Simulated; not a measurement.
# Al₂H₂ (singlet): wave-function methods side by side at distance Al1–Al2 = 2.964 Å, cc-pVDZ

How much of the correlation energy of Al₂H₂ (singlet) does each wave-function method recover here?

Method: cc-pVDZ, core rule «outside noble gas», up to 10 orbitals frozen; program: unnamed code, Gaussian basis.

The runs, in order: UHF; CCSD(T) on RHF; CCSD(T) on UHF; BCCD(T) on RHF; CISD; CCSDT(Q) on RHF; CCSDT(Q) on UHF; CCSDTQ on RHF; CASSCF and MRCISD+Q, 2 electrons in 2 orbitals; CASSCF and NEVPT2, 2 electrons in 2 orbitals; CASSCF and MRCISD+Q, 8 electrons in 10 orbitals; CASSCF and NEVPT2, 8 electrons in 10 orbitals.

2 further runs of the same task are left out: 2 for a known fault of the program. Runs told in other sessions of the task aren't counted.

## 1. What is computed

The geometry derives from a PBE0/def2-TZVP stationary point (not a proven minimum). One bond is set to the value named and the two fragments are kept rigid.

4 atoms, charge 0, spin multiplicity 1.

Atoms are counted from 1 here; the program's logs count them from 0.

Bond lengths: Al1–H3 1.622 Å, Al2–H4 1.622 Å.

As a file:

| atom | x (Å) | y (Å) | z (Å) |
| --- | --- | --- | --- |
| Al1 | 0.0000 | -0.1727 | 1.4719 |
| Al2 | 0.0000 | 0.1727 | -1.4719 |
| H3 | 0.0000 | 1.1247 | 2.4460 |
| H4 | 0.0000 | -1.1247 | -2.4460 |

In the tables R marks a restricted determinant and U an unrestricted one; 'pair' is the active space of 2 electrons in 2 orbitals; 'valence' is the active space of 8 electrons in 10 orbitals; energies count from the table's Hartree-Fock row.

## 2. UHF

in.yaml

```yaml
crystal:
  periodic: [false, false, false]
  atoms:
    - {symbol: Al, position_ang: [0.000000, -0.172688, 1.471904]}
    - {symbol: Al, position_ang: [0.000000, 0.172688, -1.471904]}
    - {symbol: H, position_ang: [0.000000, 1.124714, 2.446031]}
    - {symbol: H, position_ang: [0.000000, -1.124714, -2.446031]}
basis:
  gaussian: {orbitals: cc-pVDZ}
magnetization: {spin_polarized: true, initial_magnetization: 0}
hamiltonian: {xc: hf}
output: {orbitals: {seedname: orbitals}}
```

The run is started by

```console
$ dft run in.yaml --threads 1 --pin off --events-out ev --progress --plain --max-ram 2816MiB --backend cpu
```

The log of the run:

```text
Functional definition: HF
  name "HF"
  cite "Fock, Z. Phys. 61, 126 (1930) doi:10.1007/BF01340294"
  parent pbe
  exchange = exact_x
  correlation = 0
448 factors; integrals over basis functions are off by at most 1.1e-3 eV
mean field evaluation 1: about -13194.6468 eV, gradient 6.0e0 eV
mean field evaluation 2: about -13194.6482 eV, gradient 6.0e0 eV
mean field evaluation 4: about -13195.2285 eV, gradient 4.1e-1 eV
mean field evaluation 8: about -13195.2333 eV, gradient 4.4e-4 eV
mean field evaluation 16: about -13195.5074 eV, gradient 1.1e-1 eV
mean field evaluation 32: about -13195.4315 eV, gradient 6.0e-1 eV
mean field evaluation 64: about -13195.3110 eV, gradient 3.0e-1 eV
mean field evaluation 96: about -13193.1289 eV, gradient 3.7e0 eV
mean field -13195.50843309 eV, -484.9259906792 hartree, gradient 2.2e-5 eV, S^2 0.686864; 6 other end points of the search recorded, 0 dependent functions left out
reference -13195.50843309 eV, -484.9259906792 hartree; 14, 14 occupied and 32, 32 virtual orbitals, 448 factors
Total energy: -13195.50843309 eV, -484.9259906792 hartree
```

Run time: 0.85 s. Hardware: 1 thread of AMD EPYC 7R13, shared host.

From the report: ⟨S²⟩ of the determinant 0.687 (pure singlet: 0.00). The determinant of HF (⟨S²⟩ 0.69) is far from a pure spin state, so its energy mixes those of several spin states; that is harmless only where they are near-degenerate.

The unrestricted solution breaks the spin symmetry, so the restricted determinant is unstable here.

## 3. CCSD(T) on RHF

Changes to in.yaml since step 2:

```diff
@@ -9,4 +9,3 @@
   gaussian: {orbitals: cc-pVDZ}
-magnetization: {spin_polarized: true, initial_magnetization: 0}
-hamiltonian: {xc: hf}
-output: {orbitals: {seedname: orbitals}}
+magnetization: {spin_polarized: false}
+correlation: {method: ccsd_t, electrons: outside_noble_gas}
```

The command is unchanged.

The log of the run, shortened:

```text
Functional definition: HF
  name "HF"
  cite "Fock, Z. Phys. 61, 126 (1930) doi:10.1007/BF01340294"
  parent pbe
[...]
448 factors; integrals over basis functions are off by at most 1.1e-3 eV
[...]
mean field -13195.23333751 eV, -484.9158811031 hartree, gradient 1.9e-6 eV, S^2 0.000000; 0 other end points of the search recorded, 0 dependent functions left out; unrestricted orbitals would lower it
10 core orbitals not correlated: weight in the atoms' cores, before any rotation towards them, 1.000 or more for the frozen orbitals, at most 0.000 for the correlated occupied ones
reference -13195.23333751 eV, -484.9158811031 hartree; 4, 4 occupied and 32, 32 virtual orbitals, 448 factors
second order -3.07381670 eV of doubles, -0.00000000 eV of singles
cycle   1  -3.78591328 eV  change   -7.1e-1 eV  update   9.4e-2
[...]
cycle  12  -4.16512961 eV  change   -7.7e-6 eV  update   6.3e-6
perturbative correction -0.13004942 eV, -0.0047792280 hartree
Total energy: -13199.52851654 eV, -485.0737260211 hartree
```

Wall time 0.4 s (1 thread of AMD EPYC 7R13, shared host).

From the report: correlation -4.2952 eV; T1 0.023; largest double amplitude 0.19.

## 4. CCSD(T) on UHF

Changes to in.yaml since step 3:

```diff
@@ -9,3 +9,3 @@
   gaussian: {orbitals: cc-pVDZ}
-magnetization: {spin_polarized: false}
+magnetization: {spin_polarized: true, initial_magnetization: 0}
 correlation: {method: ccsd_t, electrons: outside_noble_gas}
```

Launched as before.

The log of the run, shortened:

```text
Functional definition: HF
  name "HF"
  cite "Fock, Z. Phys. 61, 126 (1930) doi:10.1007/BF01340294"
  parent pbe
[...]
448 factors; integrals over basis functions are off by at most 1.1e-3 eV
[...]
mean field -13195.50843309 eV, -484.9259906792 hartree, gradient 1.1e-6 eV, S^2 0.686862; 14 other end points of the search recorded, 0 dependent functions left out
determinant -13195.50843309 eV, -484.9259906792 hartree, with singles and doubles -13199.30733730 eV, -485.0655978341 hartree
determinant -13194.35458568 eV, -484.8835875690 hartree, with singles and doubles -13198.05636180 eV, -485.0196253321 hartree
determinant -13193.15845197 eV, -484.8396304660 hartree, with singles and doubles -13197.76044101 eV, -485.0087504439 hartree
determinant -13192.31485974 eV, -484.8086290231 hartree, with singles and doubles -13196.56732896 eV, -484.9649043847 hartree
determinant -13195.23333751 eV, -484.9158811031 hartree, with singles and doubles -13199.39946098 eV, -485.0689833167 hartree
10 core orbitals not correlated: weight in the atoms' cores, before any rotation towards them, 1.000 or more for the frozen orbitals, at most 0.000 for the correlated occupied ones
reference -13195.50843309 eV, -484.9259906792 hartree; 4, 4 occupied and 32, 32 virtual orbitals, 448 factors
second order -2.60506279 eV of doubles, -0.00000000 eV of singles
cycle   1  -3.79855845 eV  change    3.5e-4 eV  update   8.3e-3
[...]
cycle  12  -3.82668864 eV  change   -7.6e-6 eV  update   6.9e-6
perturbative correction -0.14875474 eV, -0.0054666359 hartree
Total energy: -13199.48387647 eV, -485.0720855287 hartree
```

It took 2.5 s on 1 thread of AMD EPYC 7R13, shared host.

From the report: ⟨S²⟩ of the determinant 0.687 (pure singlet: 0.00); correlation -3.9754 eV; T1 0.097; largest double amplitude 0.21. The determinant of CCSD(T) (⟨S²⟩ 0.69) is far from a pure spin state, so its energy mixes those of several spin states; high orders of coupled cluster remove much of that, low ones don't.

## 5. BCCD(T) on RHF

Changes to in.yaml since step 4:

```diff
@@ -9,3 +9,3 @@
   gaussian: {orbitals: cc-pVDZ}
-magnetization: {spin_polarized: true, initial_magnetization: 0}
-correlation: {method: ccsd_t, electrons: outside_noble_gas}
+magnetization: {spin_polarized: false}
+correlation: {method: bccd_t, electrons: outside_noble_gas}
```

Launched as before.

The log of the run, shortened:

```text
Functional definition: HF
  name "HF"
  cite "Fock, Z. Phys. 61, 126 (1930) doi:10.1007/BF01340294"
  parent pbe
[...]
448 factors; integrals over basis functions are off by at most 1.1e-3 eV
[...]
mean field -13195.23333751 eV, -484.9158811031 hartree, gradient 1.9e-6 eV, S^2 0.000000; 0 other end points of the search recorded, 0 dependent functions left out; unrestricted orbitals would lower it
10 core orbitals not correlated: weight in the atoms' cores, before any rotation towards them, 1.000 or more for the frozen orbitals, at most 0.000 for the correlated occupied ones
reference -13195.23333751 eV, -484.9158811031 hartree; 4, 4 occupied and 32, 32 virtual orbitals, 448 factors
second order -3.07381670 eV of doubles, -0.00000000 eV of singles
cycle   1  -3.79789455 eV  change   -7.2e-1 eV  update   9.4e-2
[...]
cycle  13  -4.15497773 eV  change   -4.0e-6 eV  update   3.0e-6
perturbative correction -0.14026893 eV, -0.0051547880 hartree
Total energy: -13199.52858417 eV, -485.0737285063 hartree
```

Run time: 0.55 s. Hardware: 1 thread of AMD EPYC 7R13, shared host.

From the report: correlation -4.2952 eV; largest double amplitude 0.19.

## 6. CISD

Changes to in.yaml since step 5:

```diff
@@ -9,3 +9,2 @@
   gaussian: {orbitals: cc-pVDZ}
-magnetization: {spin_polarized: false}
-correlation: {method: bccd_t, electrons: outside_noble_gas}
+correlation: {active_space: {ras: {orbitals: [4, 0, 32], electrons: 8, max_holes: 2, max_particles: 2}, fixed_orbitals: true}}
```

Launched as before.

The log of the run:

```text
Functional definition: HF
  name "HF"
  cite "Fock, Z. Phys. 61, 126 (1930) doi:10.1007/BF01340294"
  parent pbe
  exchange = exact_x
  correlation = 0
448 factors; integrals over basis functions are off by at most 1.1e-3 eV
mean field evaluation 1: about -13194.6468 eV, gradient 8.5e0 eV
mean field evaluation 2: about -13194.6482 eV, gradient 8.5e0 eV
mean field evaluation 4: about -13195.2285 eV, gradient 5.9e-1 eV
mean field evaluation 8: about -13195.2333 eV, gradient 5.9e-4 eV
mean field -13195.23333751 eV, -484.9158811031 hartree, gradient 1.9e-6 eV, S^2 0.000000; 0 other end points of the search recorded, 0 dependent functions left out
reference -13195.23333751 eV, -484.9158811031 hartree; 14, 14 occupied and 32, 32 virtual orbitals, 448 factors
state -13199.03521657 eV, -485.0555975814 hartree
Total energy: -13199.03521657 eV, -485.0555975814 hartree
```

Wall time 0.64 s (1 thread of AMD EPYC 7R13, shared host).

From the report: 6,449 determinants.

## 7. CCSDT(Q) on RHF

Changes to in.yaml since step 6:

```diff
@@ -9,2 +9,3 @@
   gaussian: {orbitals: cc-pVDZ}
-correlation: {active_space: {ras: {orbitals: [4, 0, 32], electrons: 8, max_holes: 2, max_particles: 2}, fixed_orbitals: true}}
+magnetization: {spin_polarized: false}
+correlation: {method: ccsdt_q, electrons: outside_noble_gas}
```

Launched as before.

The log of the run, shortened:

```text
Functional definition: HF
  name "HF"
  cite "Fock, Z. Phys. 61, 126 (1930) doi:10.1007/BF01340294"
  parent pbe
[...]
862 factors; integrals over basis functions are off by at most 1.5e-7 eV
[...]
mean field -13195.23336211 eV, -484.9158820072 hartree, gradient 2.0e-6 eV, S^2 0.000000; 0 other end points of the search recorded, 0 dependent functions left out; unrestricted orbitals would lower it
10 core orbitals not correlated: weight in the atoms' cores, before any rotation towards them, 1.000 or more for the frozen orbitals, at most 0.000 for the correlated occupied ones
reference -13195.23336211 eV, -484.9158820072 hartree; 4, 4 occupied and 32, 32 virtual orbitals, 862 factors
second order -3.07388064 eV of doubles, -0.00000000 eV of singles
cycle   1  -3.78593639 eV  change   -7.1e-1 eV  update   1.0e-1
[...]
cycle  18  -4.33542841 eV  change    4.0e-7 eV  update   8.5e-7
perturbative correction -0.00874407 eV, -0.0003213386 hartree
Total energy: -13199.57753459 eV, -485.0755274014 hartree
```

Wall time 2.3 s (1 thread of AMD EPYC 7R13, shared host).

From the report: correlation -4.3442 eV; T1 0.026; largest double amplitude 0.23.

## 8. CCSDT(Q) on UHF

Changes to in.yaml since step 7:

```diff
@@ -9,3 +9,3 @@
   gaussian: {orbitals: cc-pVDZ}
-magnetization: {spin_polarized: false}
+magnetization: {spin_polarized: true, initial_magnetization: 0}
 correlation: {method: ccsdt_q, electrons: outside_noble_gas}
```

The command is unchanged.

The log of the run, shortened:

```text
Functional definition: HF
  name "HF"
  cite "Fock, Z. Phys. 61, 126 (1930) doi:10.1007/BF01340294"
  parent pbe
[...]
862 factors; integrals over basis functions are off by at most 1.5e-7 eV
[...]
mean field -13195.50846236 eV, -484.9259917550 hartree, gradient 1.8e-6 eV, S^2 0.686865; 14 other end points of the search recorded, 0 dependent functions left out
determinant -13195.50846236 eV, -484.9259917550 hartree, with singles and doubles -13199.30736920 eV, -485.0655990061 hartree
determinant -13194.35461647 eV, -484.8835887007 hartree, with singles and doubles -13198.05638965 eV, -485.0196263556 hartree
determinant -13193.15847967 eV, -484.8396314840 hartree, with singles and doubles -13197.76046736 eV, -485.0087514120 hartree
determinant -13192.31488438 eV, -484.8086299288 hartree, with singles and doubles -13196.56736173 eV, -484.9649055891 hartree
determinant -13195.23336211 eV, -484.9158820073 hartree, with singles and doubles -13199.39950001 eV, -485.0689847512 hartree
10 core orbitals not correlated: weight in the atoms' cores, before any rotation towards them, 1.000 or more for the frozen orbitals, at most 0.000 for the correlated occupied ones
reference -13195.50846236 eV, -484.9259917550 hartree; 4, 4 occupied and 32, 32 virtual orbitals, 862 factors
second order -2.60510983 eV of doubles, -0.00000000 eV of singles
cycle   1  -3.25001971 eV  change   -6.4e-1 eV  update   9.4e-2
[...]
cycle  26  -4.05397944 eV  change   -2.0e-7 eV  update   2.3e-7
perturbative correction -0.01432657 eV, -0.0005264916 hartree
Total energy: -13199.57676837 eV, -485.0754992432 hartree
```

Wall time 12 s (1 thread of AMD EPYC 7R13, shared host); peak memory 0.25 GiB.

From the report: ⟨S²⟩ of the determinant 0.687 (pure singlet: 0.00); correlation -4.0683 eV; T1 0.125; largest double amplitude 0.29. The determinant of CCSDT(Q) (⟨S²⟩ 0.69) is far from a pure spin state, so its energy mixes those of several spin states; high orders of coupled cluster remove much of that, low ones don't.

(Part 1 of 2 ends here.)
